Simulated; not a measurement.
Data sheet: C (DFT)

C:
```
C
1.0
    0.00000     1.77844     1.77844
    1.77844     0.00000     1.77844
    1.77844     1.77844     0.00000
C
2
Cartesian
  1.77844   1.77844   1.77844
  2.66766   2.66766   2.66766
```

Space group Fd-3m (No. 227), diamond; conventional cell a = 3.557 Å, b = 3.557 Å, c = 3.557 Å, α = 90.00°, β = 90.00°, γ = 90.00°.

Method: the unnamed program at the PBE+D3(BJ) level (PAW). Geometry: relaxed at this level of theory. Other levels are named where they apply.

**Cell and energy**

```
Quantity             Result
---------------  ----------
Volume per atom     5.62 Å³
Density          3.55 g/cm³
```

**Electronic structure**

```
Item                                                                                               Value
----------------------------------------  --------------------------------------------------------------
Band gap                                                                              4.15 eV (indirect)
Valence-band maximum                                                                                at Γ
Conduction-band minimum                   on the Γ–X line, 73 % of the way from Γ (6 equivalent valleys)
Smallest direct gap on the standard path                                                         5.62 eV
```

**Mechanics**

```
Item                                                                          Result
--------------------------------------------  --------------------------------------
Bulk modulus (Birch–Murnaghan fit)                                           441 GPa
Pressure derivative B′                                                           3.7
Elastic constants (relaxed ions, GPa)               C11 = 1070, C12 = 128, C44 = 573
Mechanical stability                          stable (all eigenvalues of C positive)
Hill bulk and shear moduli                                           441 and 529 GPa
Young's modulus                                                             1130 GPa
Poisson's ratio                                                                 0.07
Debye temperature from the elastic constants                                  2230 K
```

Measured values beside these (the calculation is for a static lattice, so differences also hold thermal and zero-point effects unless the basis says static lattice):

| quantity | measured | PBE+D3(BJ) | basis and source |
|---|---|---|---|
| gap (eV) | 5.48 | 4.15 | 0 K or low temperature; as given in arXiv:1206.3780 |
| a (Å) | 3.553 | 3.557 | static lattice; 0 K; static lattice: zero-point anharmonic expansion removed; as given in Daniel Mejia-Rodriguez, S. B. Trickey, Physical review. B. (2018), arXiv:1807.09216 |
| B₀ (GPa) | 455 | 441 | static lattice; 0 K; 0 K value with the zero-point phonon effect removed; as given in Daniel Mejia-Rodriguez, S. B. Trickey, Physical review. B. (2018), arXiv:1807.09216 |
| G_Hill (GPa) | 534 | 529 | temperature not stated; as given in Cormac Toher, Corey Oses, Jose J. Plata et al., Physical Review Materials (2017), arXiv:1611.05714 |
| C11 (GPa) | 1080 | 1070 | 0 K or low temperature; as given in arXiv:2110.11888 |
| C12 (GPa) | 125 | 128 | 0 K or low temperature; as given in arXiv:2110.11888 |
| C44 (GPa) | 579 | 573 | 0 K or low temperature; as given in arXiv:2110.11888 |

The cell was relaxed with PBE+D3(BJ) under the symmetry of its start.

Potentials: the later of the program's two PAW sets.
